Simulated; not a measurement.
With PBE (plane waves, PAW), NaI in the rock salt structure (Fm-3m) relaxes to a = 6.528 Å. Na has 6 nearest neighbours from 3.26 Å (octahedral); I has 6 nearest neighbours from 3.26 Å (octahedral). Against the elements it lies at -1.28 eV/atom, with no fitted shifts.

It is gapped at this level: 3.58 eV (direct). The valence maximum lies at Γ and the conduction minimum at Γ. HSE06 on the same cell gives 4.60 eV. Gap from PBE with spin–orbit coupling: 3.24 eV. The electron mass is 0.27 mₑ (isotropic).

The bulk modulus is 15.1 GPa. The relaxed-ion elastic constants in GPa are C11 = 29.6, C12 = 7.9, C44 = 7.0. The elastic constants imply a Debye temperature near 155 K. Perturbation theory gives ε∞ = 3.33. Letting the ions move raises it to ε0 = 8.31. Born charges are Na +1.21, I -1.21 e. The phonon dispersion is stable (no imaginary branch). Without the LO–TO term the highest mode at Γ lies at 103 cm⁻¹. Bader charges are Na +0.86, I -0.86 e.

Measured, for comparison: gap (eV) 5.90 [temperature not stated; as given in arXiv:2211.14644] against 3.58 (3.24 with spin–orbit coupling); HSE06 4.60; a (Å) 6.409 [0 K or low temperature; as given in Klaus Doll, Hermann Stoll, Physical review. B, Condensed matter (1998), arXiv:cond-mat/9801031] against 6.528; B₀ (GPa) 17.9 [0 K or low temperature; 4 K; as given in Klaus Doll, Hermann Stoll, Physical review. B, Condensed matter (1998), arXiv:cond-mat/9801031] against 15.1. The calculation is for a static lattice.

The cell was relaxed with PBE under the symmetry of its start. The references are the lowest solids computed at this level, not always the standard phases. Scalar-relativistic: spin–orbit coupling is off unless named, which matters more the heavier the elements.

Potentials: the later of the program's two PAW sets.
